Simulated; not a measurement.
# SiN (doublet): one geometry, many settings at distance Si1–N2 = 2.842 Å, part 2 of 2

Gaussian basis; the settings change from run to run. Earlier steps stand in the parts before.

## (6) MRCISD+Q(relaxed)(3,2)/6-31G

Input file in.yaml:

```yaml
crystal:
  periodic: [false, false, false]
  atoms:
    - {symbol: Si, position_ang: [0.000000, 0.000000, 0.000000]}
    - {symbol: N, position_ang: [0.000000, 0.000000, 2.842000]}
basis:
  gaussian: {orbitals: 6-31G}
magnetization: {spin_polarized: false, initial_magnetization: 1}
correlation: {method: fic_mrcisd_q_relaxed, electrons: valence, active_space: {window: {electrons: 3, orbitals: 2}, states: [{multiplicity: 2, weights: [0.5, 1]}], root: 0}}
accuracy: high
scf: {lower_state_search: off}
```

On the command line:

```sh
> dft run in.yaml --threads 1 --pin off --events-out ev --progress --plain --max-ram 2393MiB
```

The log of the run:

```text
Functional definition: HF
  name "HF"
  cite "Fock, Z. Phys. 61, 126 (1930) doi:10.1007/BF01340294"
  parent pbe
  exchange = exact_x
  correlation = 0
these checks for a lower state are left out or cut short: stability, starts, cluster_reference, orbital_swaps, neighbouring_geometries, increment
450 factors; integrals over basis functions are off by at most 2.9e-9 eV
mean field evaluation 1: about -9321.0112 eV, gradient 4.6e1 eV
mean field evaluation 2: about -9321.0325 eV, gradient 4.6e1 eV
mean field evaluation 4: about -9326.7627 eV, gradient 3.5e1 eV
mean field evaluation 8: about -9334.0625 eV, gradient 7.3e0 eV
mean field evaluation 16: about -9334.4591 eV, gradient 5.8e-2 eV
mean field -9334.45920443 eV, -343.0350486391 hartree, gradient 2.9e-8 eV, S^2 0.750000; 0 other end points of the search recorded, 0 dependent functions left out
[... 1 line left out ...]
state -9334.43956100 eV, -343.0343267564 hartree
state -9334.43956100 eV, -343.0343267564 hartree
contracted CI cycle   1: correlation 0.00000000 eV, 0.0000000000 hartree, residual 1.16e1 eV
contracted CI cycle   2: correlation -2.71922323 eV, -0.0999296107 hartree, residual 2.93e0 eV
contracted CI cycle   3: correlation -2.99751895 eV, -0.1101567897 hartree, residual 1.63e0 eV
contracted CI cycle   4: correlation -3.18176542 eV, -0.1169277223 hartree, residual 2.18e0 eV
contracted CI cycle   5: correlation -3.64393709 eV, -0.1339122180 hartree, residual 3.03e0 eV
contracted CI cycle   6: correlation -2.28365206 eV, -0.0839226652 hartree, residual 3.64e0 eV
contracted CI cycle   7: correlation -2.53617505 eV, -0.0932027140 hartree, residual 1.09e0 eV
contracted CI cycle   8: correlation -2.60364862 eV, -0.0956823218 hartree, residual 1.24e0 eV
contracted CI cycle   9: correlation -2.70959517 eV, -0.0995757860 hartree, residual 1.29e0 eV
contracted CI cycle  10: correlation -2.02255073 eV, -0.0743273685 hartree, residual 4.49e0 eV
contracted CI cycle  11: correlation -2.53127331 eV, -0.0930225785 hartree, residual 1.96e0 eV
contracted CI cycle  12: correlation -2.67333511 eV, -0.0982432532 hartree, residual 1.46e0 eV
contracted CI cycle  13: correlation -2.77851639 eV, -0.1021085938 hartree, residual 1.06e0 eV
contracted CI cycle  14: correlation -2.84562066 eV, -0.1045746305 hartree, residual 9.26e-1 eV
contracted CI cycle  15: correlation -3.03216100 eV, -0.1114298614 hartree, residual 2.55e0 eV
contracted CI cycle  16: correlation -2.60702201 eV, -0.0958062917 hartree, residual 1.55e0 eV
contracted CI cycle  17: correlation -2.66880007 eV, -0.0980765936 hartree, residual 7.01e-1 eV
contracted CI cycle  18: correlation -2.70876980 eV, -0.0995454539 hartree, residual 9.00e-1 eV
contracted CI cycle  19: correlation -2.80846185 eV, -0.1032090695 hartree, residual 1.56e0 eV
contracted CI cycle  20: correlation -2.54583569 eV, -0.0935577360 hartree, residual 2.16e0 eV
contracted CI cycle  21: correlation -2.65609106 eV, -0.0976095462 hartree, residual 9.66e-1 eV
contracted CI cycle  22: correlation -2.70767516 eV, -0.0995052267 hartree, residual 9.01e-1 eV
contracted CI cycle  23: correlation -2.75105055 eV, -0.1010992429 hartree, residual 6.49e-1 eV
contracted CI cycle  24: correlation -2.77794169 eV, -0.1020874740 hartree, residual 8.38e-1 eV
contracted CI cycle  25: correlation -2.61540443 eV, -0.0961143399 hartree, residual 2.31e0 eV
contracted CI cycle  26: correlation -2.69351893 eV, -0.0989849949 hartree, residual 6.58e-1 eV
contracted CI cycle  27: correlation -2.71615925 eV, -0.0998170114 hartree, residual 5.76e-1 eV
contracted CI cycle  28: correlation -2.73455219 eV, -0.1004929394 hartree, residual 6.07e-1 eV
contracted CI cycle  29: correlation -2.22348125 eV, -0.0817114289 hartree, residual 4.24e0 eV
contracted CI cycle  30: correlation -2.63580842 eV, -0.0968641727 hartree, residual 1.72e0 eV
contracted CI cycle  31: correlation -2.77500613 eV, -0.1019795945 hartree, residual 1.20e0 eV
contracted CI cycle  32: correlation -2.88642628 eV, -0.1060742093 hartree, residual 1.13e0 eV
[... 757 lines left out ...]
contracted CI cycle 256: correlation 3.14213626 eV, 0.1154713779 hartree, residual 1.52e1 eV
contracted CI cycle 257: correlation -3.87469487 eV, -0.1423924102 hartree, residual 5.38e-2 eV
contracted CI cycle 258: correlation 3.14213626 eV, 0.1154713779 hartree, residual 1.52e1 eV
contracted CI cycle 259: correlation -3.87469487 eV, -0.1423924102 hartree, residual 5.38e-2 eV
contracted CI cycle 260: correlation 3.14213626 eV, 0.1154713779 hartree, residual 1.52e1 eV
contracted CI cycle 261: correlation -3.87469487 eV, -0.1423924102 hartree, residual 5.38e-2 eV
contracted CI cycle 262: correlation 3.14213626 eV, 0.1154713779 hartree, residual 1.52e1 eV
contracted CI cycle 263: correlation -3.87469487 eV, -0.1423924102 hartree, residual 5.38e-2 eV
contracted CI cycle 264: correlation 3.14213626 eV, 0.1154713779 hartree, residual 1.52e1 eV
contracted CI cycle 265: correlation -3.87469487 eV, -0.1423924102 hartree, residual 5.38e-2 eV
contracted CI cycle 266: correlation 3.14213626 eV, 0.1154713779 hartree, residual 1.52e1 eV
contracted CI cycle 267: correlation -3.87469487 eV, -0.1423924102 hartree, residual 5.38e-2 eV
contracted CI cycle 268: correlation 3.14213626 eV, 0.1154713779 hartree, residual 1.52e1 eV
contracted CI cycle 269: correlation -3.87469487 eV, -0.1423924102 hartree, residual 5.38e-2 eV
contracted CI cycle 270: correlation 3.14213626 eV, 0.1154713779 hartree, residual 1.52e1 eV
contracted CI cycle 271: correlation -3.87469487 eV, -0.1423924102 hartree, residual 5.38e-2 eV
contracted CI cycle 272: correlation 3.14213626 eV, 0.1154713779 hartree, residual 1.52e1 eV
contracted CI cycle 273: correlation -3.87469487 eV, -0.1423924102 hartree, residual 5.38e-2 eV
contracted CI cycle 274: correlation 3.14213626 eV, 0.1154713779 hartree, residual 1.52e1 eV
contracted CI cycle 275: correlation -3.87469487 eV, -0.1423924102 hartree, residual 5.38e-2 eV
contracted CI cycle 276: correlation 3.14213626 eV, 0.1154713779 hartree, residual 1.52e1 eV
contracted CI cycle 277: correlation -3.87469487 eV, -0.1423924102 hartree, residual 5.38e-2 eV
contracted CI cycle 278: correlation 3.14213626 eV, 0.1154713779 hartree, residual 1.52e1 eV
contracted CI cycle 279: correlation -3.87469487 eV, -0.1423924102 hartree, residual 5.38e-2 eV
contracted CI cycle 280: correlation 3.14213626 eV, 0.1154713779 hartree, residual 1.52e1 eV
contracted CI cycle 281: correlation -3.87469487 eV, -0.1423924102 hartree, residual 5.38e-2 eV
contracted CI cycle 282: correlation 3.14213626 eV, 0.1154713779 hartree, residual 1.52e1 eV
contracted CI cycle 283: correlation -3.87469487 eV, -0.1423924102 hartree, residual 5.38e-2 eV
contracted CI cycle 284: correlation 3.14213626 eV, 0.1154713779 hartree, residual 1.52e1 eV
contracted CI cycle 285: correlation -3.87469487 eV, -0.1423924102 hartree, residual 5.38e-2 eV
contracted CI cycle 286: correlation 3.14213626 eV, 0.1154713779 hartree, residual 1.52e1 eV
contracted CI cycle 287: correlation -3.87469487 eV, -0.1423924102 hartree, residual 5.38e-2 eV
contracted CI cycle 288: correlation 3.14213626 eV, 0.1154713779 hartree, residual 1.52e1 eV
contracted CI cycle 289: correlation -3.87469487 eV, -0.1423924102 hartree, residual 5.38e-2 eV
contracted CI cycle 290: correlation 3.14213626 eV, 0.1154713779 hartree, residual 1.52e1 eV
contracted CI cycle 291: correlation -3.87469487 eV, -0.1423924102 hartree, residual 5.38e-2 eV
contracted CI cycle 292: correlation 3.14213626 eV, 0.1154713779 hartree, residual 1.52e1 eV
contracted CI cycle 293: correlation -3.87469487 eV, -0.1423924102 hartree, residual 5.38e-2 eV
contracted CI cycle 294: correlation 3.14213626 eV, 0.1154713779 hartree, residual 1.52e1 eV
contracted CI cycle 295: correlation -3.87469487 eV, -0.1423924102 hartree, residual 5.38e-2 eV
contracted CI cycle 296: correlation 3.14213626 eV, 0.1154713779 hartree, residual 1.52e1 eV
contracted CI cycle 297: correlation -3.87469487 eV, -0.1423924102 hartree, residual 5.38e-2 eV
contracted CI cycle 298: correlation 3.14213626 eV, 0.1154713779 hartree, residual 1.52e1 eV
contracted CI cycle 299: correlation -3.87469487 eV, -0.1423924102 hartree, residual 5.38e-2 eV
contracted CI cycle 300: correlation 3.14213626 eV, 0.1154713779 hartree, residual 1.52e1 eV
state -9332.70032841 eV, -342.9704111374 hartree; corrected -9326.46869825 eV, -342.7414029532 hartree
state -9334.43956100 eV, -343.0343267564 hartree; corrected -9338.38075911 eV, -343.1791631154 hartree
state -9334.43956100 eV, -343.0343267564 hartree; corrected -9338.38075911 eV, -343.1791631154 hartree
an earlier search ended where averaged states of different weights were degenerate, so these states were given the mean of their weights and the orbitals were optimised with it
Total energy: -9338.38075911 eV, -343.1791631154 hartree
Checks for a lower state left out: stability, starts, cluster_reference, orbital_swaps, neighbouring_geometries, increment
```

Wall time 2.6 s (1 thread of Arm Neoverse V2, shared host).

From the report: 1 determinant; active occupations (of the averaged states) 1.50, 1.50.

## (7) NEVPT4(SD)(5,6)/6-31G

Input file in.yaml:

```yaml
crystal:
  periodic: [false, false, false]
  atoms:
    - {symbol: Si, position_ang: [0.000000, 0.000000, 0.000000]}
    - {symbol: N, position_ang: [0.000000, 0.000000, 2.842000]}
basis:
  gaussian: {orbitals: 6-31G}
magnetization: {spin_polarized: false, initial_magnetization: 1}
correlation: {method: fic_nevpt4_sd, electrons: outside_noble_gas, active_space: {window: {electrons: 5, orbitals: 6}}}
```

Same command.

The log of the run, shortened:

```text
Functional definition: HF
  name "HF"
  cite "Fock, Z. Phys. 61, 126 (1930) doi:10.1007/BF01340294"
  parent pbe
[...]
272 factors; integrals over basis functions are off by at most 2.0e-4 eV
[...]
mean field -9334.45911082 eV, -343.0350451989 hartree, gradient 1.9e-6 eV, S^2 0.750000; 24 other end points of the search recorded, 0 dependent functions left out
reference -9334.45911082 eV, -343.0350451989 hartree; 11, 10 occupied and 11, 12 virtual orbitals, 272 factors
state -9339.40857537 eV, -343.2169346663 hartree
state -9339.40857537 eV, -343.2169346663 hartree; corrected -9341.09602304 eV, -343.2789472243 hartree
Total energy: -9341.09602304 eV, -343.2789472243 hartree
```

Run time: 1.6 s. Hardware: 1 thread of Arm Neoverse V2, shared host.

From the report: 76 determinants; active occupations 1.53, 1.19, 1.00, 0.81, 0.47, 0.00.

## (8) CASCI(1,6)/6-31G

Changes to in.yaml since step 7:

```diff
@@ -8,2 +8,2 @@
 magnetization: {spin_polarized: false, initial_magnetization: 1}
-correlation: {method: fic_nevpt4_sd, electrons: outside_noble_gas, active_space: {window: {electrons: 5, orbitals: 6}}}
+correlation: {active_space: {window: {electrons: 1, orbitals: 6}, fixed_orbitals: true}}
```

Same command.

The log of the run, shortened:

```text
Functional definition: HF
  name "HF"
  cite "Fock, Z. Phys. 61, 126 (1930) doi:10.1007/BF01340294"
  parent pbe
[...]
272 factors; integrals over basis functions are off by at most 2.0e-4 eV
[...]
mean field -9334.45911082 eV, -343.0350451989 hartree, gradient 1.9e-6 eV, S^2 0.750000; 24 other end points of the search recorded, 0 dependent functions left out
reference -9334.45911082 eV, -343.0350451989 hartree; 11, 10 occupied and 11, 12 virtual orbitals, 272 factors
state -9334.45911082 eV, -343.0350451989 hartree
Total energy: -9334.45911082 eV, -343.0350451989 hartree
```

Run time: 0.6 s. Hardware: 1 thread of Arm Neoverse V2, shared host.

From the report: 3 determinants; active occupations 1.00, 0.00, 0.00, 0.00, 0.00, 0.00. With so small a space the active step adds no correlation: the energy is the mean field's.

## (9) CCSD on ROHF/aug-cc-pVDZ

Input file in.yaml:

```yaml
crystal:
  periodic: [false, false, false]
  atoms:
    - {symbol: Si, position_ang: [0.000000, 0.000000, 0.000000]}
    - {symbol: N, position_ang: [0.000000, 0.000000, 2.842000]}
basis:
  gaussian: {orbitals: aug-cc-pVDZ, point_charges: [{charge: 0.50, position_ang: [2.893, -0.946, -0.899]}]}
magnetization: {spin_polarized: false, initial_magnetization: 1}
hamiltonian: {pseudopotentials: {relativity: scalar}}
correlation: {method: ccsd, electrons: outside_noble_gas, diis_vectors: 12}
```

Same command.

The log of the run, shortened:

```text
Functional definition: HF
  name "HF"
  cite "Fock, Z. Phys. 61, 126 (1930) doi:10.1007/BF01340294"
  parent pbe
[...]
510 factors; integrals over basis functions are off by at most 8.2e-4 eV
[...]
mean field -9351.28362836 eV, -343.6533348146 hartree, gradient 2.3e-6 eV, S^2 0.750000; 45 other end points of the search recorded, 0 dependent functions left out
[...]
determinant -9351.28362836 eV, -343.6533348146 hartree, with singles and doubles -9356.77989906 eV, -343.8553190371 hartree
determinant -9351.06593956 eV, -343.6453348989 hartree, with singles and doubles -9356.75082081 eV, -343.8542504311 hartree
determinant -9351.04811042 eV, -343.6446796900 hartree, with singles and doubles -9356.99385746 eV, -343.8631818634 hartree
determinant -9350.72986305 eV, -343.6329843149 hartree, with singles and doubles -9357.61095087 eV, -343.8858596281 hartree
[...]
determinant -9349.60001366 eV, -343.5914631153 hartree, with singles and doubles -9355.46017933 eV, -343.8068202319 hartree
determinant -9349.37581781 eV, -343.5832240699 hartree, with singles and doubles -9360.08429606 eV, -343.9767533871 hartree
unrestricted determinant -9355.90928326 eV, -343.8233244967 hartree, S^2 2.7519
6 core orbitals not correlated: weight in the atoms' cores, before any rotation towards them, 1.000 or more for the frozen orbitals, at most 0.000 for the correlated occupied ones
reference -9349.37581781 eV, -343.5832240699 hartree; 5, 4 occupied and 39, 40 virtual orbitals, 510 factors
second order -9.91121667 eV of doubles, -0.09987237 eV of singles
cycle   1  -10.70847522 eV  change    3.0e-6 eV  update   2.1e-6
cycle   2  -10.70847662 eV  change   -1.4e-6 eV  update   1.7e-6
WARN: the results are in doubt because among natural orbitals the method converges to other amplitudes
Total energy: -9360.08429443 eV, -343.9767533271 hartree
Relativity: scalar
In doubt: among natural orbitals the method converges to other amplitudes
```

Run time: 19 s. Hardware: 1 thread of Arm Neoverse V2, shared host.

From the report: correlation -10.7085 eV; T1 0.309; largest double amplitude 0.14. The program marks this result as in doubt; its last lines say why.

## (10) The runs in one table

Where basis and cores are those of an earlier UCCSDTQ/6-31G run (-9341.1996 eV), and the state is the same kind, the miss against it is given. † marks a result that the program doubts.

```
                                                             level         correlated  functions  energy (eV)  from UCCSDTQ (meV)    time
                        CASSCF(5,4)/6-31G (mean of several states)                            22   -9335.5231                       1.4 s
          CASCI(5,5)/6-31G (beside a point charge, relativity set)                            22   -9351.7500                      0.69 s
                                               MRCISD+Q(3,4)/6-31G                all         22   -9341.7477                       3.3 s
                                          MRCISD+Q(5,3)/def2-SVP †            valence         32   -9339.5909                       2.5 s
          MRCISD+Q(relaxed)(3,2)/6-31G (lowest root of an average)            valence         22   -9338.3808                       2.6 s
                                             NEVPT4(SD)(5,6)/6-31G  outside noble gas         22   -9341.0960               103.6   1.6 s
                                                  CASCI(1,6)/6-31G                            22   -9334.4591              6740.5   0.6 s
CCSD on ROHF/aug-cc-pVDZ (beside a point charge, relativity set) †  outside noble gas         50   -9360.0843                        19 s
```

## (11) Results

The summary covers parts 1 to 2.

| quantity | value |
| --- | --- |
| runs | 8 |
| quickest | CASCI(1,6)/6-31G, 0.6 s |
| slowest | CCSD on ROHF/aug-cc-pVDZ (beside a point charge, relativity set) †, 19 s |

In words: Total energies in different bases, with other cores or another treatment of relativity can't be set against each other. CCSD on ROHF/aug-cc-pVDZ (beside a point charge, relativity set) † took 31 times as long as CASCI(1,6)/6-31G; the jobs differ in more than the method. Hartree-Fock, CASSCF and CASCI lack dynamic correlation by design.
